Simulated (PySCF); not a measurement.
B3LYP has the VWN-RPA correlation part, as in Gaussian. 

The numbers are results of B3LYP-D3(BJ)/def2-TZVP run with PySCF, not measurements.

```python
import json, numpy as np
from pyscf import gto, dft
from fastk import lowrank_exchange
atoms = """
O      1.457868     0.916195     0.123939
C      0.744089    -0.048954     0.156089
C     -0.744089     0.048954    -0.156089
O     -1.457868    -0.916195    -0.123939
H      1.099265    -1.066061     0.409154
H     -1.099265     1.066061    -0.409154
"""
def scf(charge, spin, dm0=None):
    mol = gto.M(atom=atoms, basis='def2-tzvp', ecp={}, charge=charge, spin=spin, verbose=4, max_memory=3780)
    mf = dft.KS(mol, xc='b3lyp').density_fit(auxbasis="def2-universal-jkfit")
    mf.disp = 'd3bj'
    mf.grids.level = 3
    mf.conv_tol = 1e-8
    mf.max_cycle = 60
    mf.kernel(dm0)
    if not mf.converged:
        mf = mf.newton().run(mf.mo_coeff, mf.mo_occ).undo_soscf()
    return mf
mf = scf(0, 0)
lowrank_exchange(mf)  # same exchange matrices as the stock routine, built faster for response steps
e, occ = np.ravel(mf.mo_energy), np.ravel(mf.mo_occ)
ev = 27.211386245988
occupied, empty = np.sort(e[occ > 0]) * ev, np.sort(e[occ == 0]) * ev
print("highest occupied levels (eV):", np.round(occupied[-6:], 3))
print("lowest empty levels (eV):", np.round(empty[:6], 3))
res = dict(converged=bool(mf.converged), energy=mf.e_tot, dispersion=float(mf.get_dispersion()) if mf.do_disp() else 0.0, nlc=bool(mf.do_nlc()), nao=mf.mol.nao, cycles=mf.cycles,
           occupied=occupied[-8:].tolist(), empty=empty[:8].tolist(), dipole=mf.dip_moment().tolist(), s2=float(mf.spin_square()[0]),
           mulliken=mf.mulliken_pop(verbose=3)[1].tolist(), meta_lowdin=mf.mulliken_meta(verbose=3)[1].tolist())
mf.grids = dft.gen_grid.Grids(mf.mol).set(level=1).build()  # coarser grid for the response steps
for singlet, n in ((True, 6), (False, 3)):
    td = mf.TDA(); td.singlet = singlet; td.nstates = n; td.conv_tol = 1e-4; td.kernel(); td.analyze(verbose=3)
    res["singlets" if singlet else "triplets"] = dict(e=(td.e * ev).tolist(), converged=np.ravel(td.converged).tolist(), f=td.oscillator_strength().tolist() if singlet else None)
dm = mf.make_rdm1()
res["vertical"] = []
for charge, spin in [(1, 1)]:
    ion = scf(charge, spin, np.array([dm / 2, dm / 2]) if dm.ndim == 2 else dm.sum(0))
    res["vertical"].append(dict(charge=charge, spin=spin, energy=ion.e_tot, converged=bool(ion.converged), s2=float(ion.spin_square()[0]), homo=float(np.ravel(ion.mo_energy)[np.ravel(ion.mo_occ) > 0].max() * ev)))
json.dump(res, open("result.json", "w"))
```

Output (fastk is a local helper that only speeds up exchange builds; the second block of atomic charges is the meta-Löwdin one; a TDA search for so few roots can skip states of another symmetry, and here it appears to have missed glyoxal's π→π* triplet, so the third triplet printed is probably not the third lowest):

```
nuclear repulsion = 102.087147317764
number of shells = 52
number of NR pGTOs = 200
number of NR cGTOs = 136
basis = def2-tzvp
ecp = {}

******** <class 'pyscf.df.df_jk.DFRKS'> ********
method = DFRKS
initial guess = minao
damping factor = 0
level_shift factor = 0
DIIS = <class 'pyscf.scf.diis.CDIIS'>
diis_start_cycle = 1
diis_space = 8
diis_damp = 0
SCF conv_tol = 1e-08
SCF conv_tol_grad = None
SCF max_cycles = 60
direct_scf = False
XC library pyscf.dft.libxc version 7.1.2
    S. Lehtola, C. Steigemann, M. J. T. Oliveira, and M. A. L. Marques,  SoftwareX 7, 1–5 (2018)
XC functionals = b3lyp
    P. J. Stephens, F. J. Devlin, C. F. Chabalowski, and M. J. Frisch,  J. Phys. Chem. 98, 11623 (1994)
radial grids:
    Treutler-Ahlrichs [JCP 102, 346 (1995); DOI:10.1063/1.469408] (M4) radial grids

becke partition: Becke, JCP 88, 2547 (1988); DOI:10.1063/1.454033
grids dens level: 3
symmetrized grids: False
small_rho_cutoff = 0
Initial guess from minao.
tot grids = 76016
******** <class 'pyscf.df.df.DF'> ********
auxbasis = def2-universal-jkfit
Calc dispersion correction with DFTD3.
Parameters: xc=b3lyp, version=d3bj, atm=False
init E= -228.407282195644
  HOMO = -0.304321584694328  LUMO = -0.180907878468563  gap/eV = 3.35826
cycle= 1 E= -227.704860604931  delta_E= 0.702  |g|= 1.08  |ddm|= 2.05
  HOMO = -0.166783952240841  LUMO = -0.0568393014207516  gap/eV = 2.99175
cycle= 2 E= -226.692006840402  delta_E= 1.01  |g|= 2.55  |ddm|= 2.39
  HOMO = -0.267522443246758  LUMO = -0.116080986089138  gap/eV = 4.12093
cycle= 3 E= -227.923343121869  delta_E= -1.23  |g|= 0.087  |ddm|= 1.83
  HOMO = -0.288124570198839  LUMO = -0.135094242472412  gap/eV = 4.16417
cycle= 4 E= -227.924306270047  delta_E= -0.000963  |g|= 0.0559  |ddm|= 0.143
  HOMO = -0.28065767447454  LUMO = -0.12533022362247  gap/eV = 4.22668
cycle= 5 E= -227.92502833035  delta_E= -0.000722  |g|= 0.00826  |ddm|= 0.0456
  HOMO = -0.281193327087681  LUMO = -0.125621849440794  gap/eV = 4.23332
cycle= 6 E= -227.925040315876  delta_E= -1.2e-05  |g|= 0.00161  |ddm|= 0.00618
  HOMO = -0.281299488324144  LUMO = -0.125665915731069  gap/eV = 4.23501
cycle= 7 E= -227.925040801388  delta_E= -4.86e-07  |g|= 0.0001  |ddm|= 0.00153
  HOMO = -0.281299216821786  LUMO = -0.125660450902931  gap/eV = 4.23515
cycle= 8 E= -227.92504080342  delta_E= -2.03e-09  |g|= 2.64e-05  |ddm|= 9.48e-05
  HOMO = -0.281300511846574  LUMO = -0.125660492661915  gap/eV = 4.23518
Extra cycle  E= -227.925040803136  delta_E= 2.84e-10  |g|= 4.77e-05  |ddm|= 4.35e-05
converged SCF energy = -227.925040803136
highest occupied levels (eV): [-13.721 -12.831 -12.607 -11.212  -9.339  -7.655]
lowest empty levels (eV): [-3.419  0.01   1.489  2.023  2.662  3.263]
Calc dispersion correction with DFTD3.
Parameters: xc=b3lyp, version=d3bj, atm=False
Dipole moment(X, Y, Z, Debye):  0.00000,  0.00000, -0.00000
 ** Mulliken atomic charges  **
charge of    0O =     -0.21918
charge of    1C =      0.13017
charge of    2C =      0.13017
charge of    3O =     -0.21918
charge of    4H =      0.08901
charge of    5H =      0.08901
 ** Mulliken atomic charges  **
charge of    0O =     -0.33999
charge of    1C =      0.24603
charge of    2C =      0.24603
charge of    3O =     -0.33999
charge of    4H =      0.09395
charge of    5H =      0.09395
tot grids = 25664

******** <class 'pyscf.tdscf.rks.TDA'> for <class 'pyscf.df.df_jk.DFRKS'> ********
nstates = 6 singlet
deg_eia_thresh = 1.000e-03
wfnsym = None
conv_tol = 0.0001
eigh lindep = 1e-12
eigh level_shift = 0
eigh max_cycle = 100

Excitation energies (eV)
[2.60973468 4.19230935 6.11768584 7.79814188 7.85626434 8.14587819]

** Singlet excitation energies and oscillator strengths **
Excited State   1:      2.60973 eV    475.08 nm  f=0.0001
Excited State   2:      4.19231 eV    295.74 nm  f=0.0000
Excited State   3:      6.11769 eV    202.67 nm  f=0.0000
Excited State   4:      7.79814 eV    158.99 nm  f=0.0012
Excited State   5:      7.85626 eV    157.82 nm  f=0.0016
Excited State   6:      8.14588 eV    152.20 nm  f=0.2978

******** <class 'pyscf.tdscf.rks.TDA'> for <class 'pyscf.df.df_jk.DFRKS'> ********
nstates = 3 triplet
deg_eia_thresh = 1.000e-03
wfnsym = None
conv_tol = 0.0001
eigh lindep = 1e-12
eigh level_shift = 0
eigh max_cycle = 100

Excitation energies (eV)
[2.00927129 3.54582346 5.90124964]

** Triplet excitation energies and oscillator strengths **
Excited State   1:      2.00927 eV    617.06 nm  f=0.0000
Excited State   2:      3.54582 eV    349.66 nm  f=0.0000
Excited State   3:      5.90125 eV    210.10 nm  f=0.0000

nuclear repulsion = 102.087147317764
number of shells = 52
number of NR pGTOs = 200
number of NR cGTOs = 136
basis = def2-tzvp
ecp = {}

******** <class 'pyscf.df.df_jk.DFUKS'> ********
method = DFUKS
initial guess = minao
damping factor = 0
level_shift factor = 0
DIIS = <class 'pyscf.scf.diis.CDIIS'>
diis_start_cycle = 1
diis_space = 8
diis_damp = 0
SCF conv_tol = 1e-08
SCF conv_tol_grad = None
SCF max_cycles = 60
direct_scf = False
number electrons alpha = 15  beta = 14
XC library pyscf.dft.libxc version 7.1.2
    S. Lehtola, C. Steigemann, M. J. T. Oliveira, and M. A. L. Marques,  SoftwareX 7, 1–5 (2018)
XC functionals = b3lyp
    P. J. Stephens, F. J. Devlin, C. F. Chabalowski, and M. J. Frisch,  J. Phys. Chem. 98, 11623 (1994)
radial grids:
    Treutler-Ahlrichs [JCP 102, 346 (1995); DOI:10.1063/1.469408] (M4) radial grids

becke partition: Becke, JCP 88, 2547 (1988); DOI:10.1063/1.454033
grids dens level: 3
symmetrized grids: False
small_rho_cutoff = 0
tot grids = 76016
******** <class 'pyscf.df.df.DF'> ********
auxbasis = def2-universal-jkfit
Calc dispersion correction with DFTD3.
Parameters: xc=b3lyp, version=d3bj, atm=False
init E= -227.925040803136
  alpha nocc = 15  HOMO = -0.281296363164074  LUMO = -0.12565947685512
  beta  nocc = 14  HOMO = -0.343190036091052  LUMO = -0.281296363164067

WARN: HOMO -0.281296363164074 >= LUMO -0.281296363164067

cycle= 1 E= -227.506336684596  delta_E= 0.419  |g|= 0.269  |ddm|= 0.62
  alpha nocc = 15  HOMO = -0.654606486571225  LUMO = -0.463560796652313
  beta  nocc = 14  HOMO = -0.672604318555543  LUMO = -0.557276597391667
  HOMO = -0.654606486571  LUMO = -0.557276597392  gap/eV = 2.64848
cycle= 2 E= -227.495760307358  delta_E= 0.0106  |g|= 0.373  |ddm|= 0.485
  alpha nocc = 15  HOMO = -0.606152084240563  LUMO = -0.421331794365546
  beta  nocc = 14  HOMO = -0.607803138487853  LUMO = -0.502751227615249
  HOMO = -0.606152084241  LUMO = -0.502751227615  gap/eV = 2.81368
cycle= 3 E= -227.53403235745  delta_E= -0.0383  |g|= 0.144  |ddm|= 0.195
  alpha nocc = 15  HOMO = -0.596148340401584  LUMO = -0.404711132973031
  beta  nocc = 14  HOMO = -0.598332716671557  LUMO = -0.490353067686435
  HOMO = -0.596148340402  LUMO = -0.490353067686  gap/eV = 2.87884
cycle= 4 E= -227.542419137736  delta_E= -0.00839  |g|= 0.0218  |ddm|= 0.0724
  alpha nocc = 15  HOMO = -0.59465380212901  LUMO = -0.402612601467482
  beta  nocc = 14  HOMO = -0.592794321100317  LUMO = -0.484995128066377
  HOMO = -0.5927943211  LUMO = -0.484995128066  gap/eV = 2.93337
cycle= 5 E= -227.542650735409  delta_E= -0.000232  |g|= 0.00289  |ddm|= 0.0161
  alpha nocc = 15  HOMO = -0.59545650953492  LUMO = -0.402690661011061
  beta  nocc = 14  HOMO = -0.592337855017597  LUMO = -0.484618868818352
  HOMO = -0.592337855018  LUMO = -0.484618868818  gap/eV = 2.93118
cycle= 6 E= -227.542667350808  delta_E= -1.66e-05  |g|= 0.00161  |ddm|= 0.00502
  alpha nocc = 15  HOMO = -0.595692822001073  LUMO = -0.402750826213875
  beta  nocc = 14  HOMO = -0.592305640279655  LUMO = -0.484602446052101
  HOMO = -0.59230564028  LUMO = -0.484602446052  gap/eV = 2.93075
cycle= 7 E= -227.542671817385  delta_E= -4.47e-06  |g|= 0.000606  |ddm|= 0.00242
  alpha nocc = 15  HOMO = -0.595712514497357  LUMO = -0.402700956446498
  beta  nocc = 14  HOMO = -0.592254893040199  LUMO = -0.484565462086561
  HOMO = -0.59225489304  LUMO = -0.484565462087  gap/eV = 2.93038
cycle= 8 E= -227.542673040518  delta_E= -1.22e-06  |g|= 0.000208  |ddm|= 0.00166
  alpha nocc = 15  HOMO = -0.595695100786511  LUMO = -0.402671124979044
  beta  nocc = 14  HOMO = -0.592229755060433  LUMO = -0.484544654548749
  HOMO = -0.59222975506  LUMO = -0.484544654549  gap/eV = 2.93026
cycle= 9 E= -227.542673126422  delta_E= -8.59e-08  |g|= 4.79e-05  |ddm|= 0.000444
  alpha nocc = 15  HOMO = -0.595697948307549  LUMO = -0.40267076494623
  beta  nocc = 14  HOMO = -0.592235701811717  LUMO = -0.484546333255757
  HOMO = -0.592235701812  LUMO = -0.484546333256  gap/eV = 2.93038
cycle= 10 E= -227.542673130534  delta_E= -4.11e-09  |g|= 1.41e-05  |ddm|= 0.000102
  alpha nocc = 15  HOMO = -0.595695464917451  LUMO = -0.402668679639266
  beta  nocc = 14  HOMO = -0.592232346471935  LUMO = -0.484543060886104
  HOMO = -0.592232346472  LUMO = -0.484543060886  gap/eV = 2.93037
Extra cycle  E= -227.542673130447  delta_E= 8.71e-11  |g|= 2.49e-05  |ddm|= 1.83e-05
converged SCF energy = -227.542673130447  <S^2> = 0.7568847  2S+1 = 2.0068729
```

Cost: roughly 30 core-seconds.
